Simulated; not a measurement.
In the unnamed program at the r²SCAN level (PAW), PtSe2 in the CdI2 type structure (P-3m1) relaxes to a = 3.717 Å, c = 5.829 Å. Pt has 6 nearest neighbours from 2.52 Å (octahedral); Se has 3 nearest neighbours from 2.52 Å (trigonal pyramidal). Its formation energy from the elements is -0.46 eV/atom, with no fitted shifts.

The Kohn–Sham gap is 0.55 eV (indirect).

Measured, for comparison: gap (eV) 0.00 [semimetal, ARPES; temperature not stated; as given in Two-dimensional noble-metal chalcogenides and phosphochalcogenides, Angew. Chem. Int. Ed. (2020), anie201914886, PMC7463173] against 0.55 (no spin–orbit coupling); a (Å) 3.727 [temperature not stated; as given in Torbjörn Björkman, The Journal of Chemical Physics (2014), arXiv:1406.2436] against 3.717; c (Å) 5.074 [temperature not stated; as given in Torbjörn Björkman, The Journal of Chemical Physics (2014), arXiv:1406.2436] against 5.829. The calculation is for a static lattice.

The r²SCAN relaxation kept the symmetry of its start. The run is not spin-polarised. A crystal of weakly bound layers computed without a dispersion correction: the cell and the soft elastic constants depend strongly on that. The references are the lowest solids computed at this level, not always the standard phases. Spin–orbit coupling is left out wherever it is not named.

Potentials: the later of the program's two PAW sets.
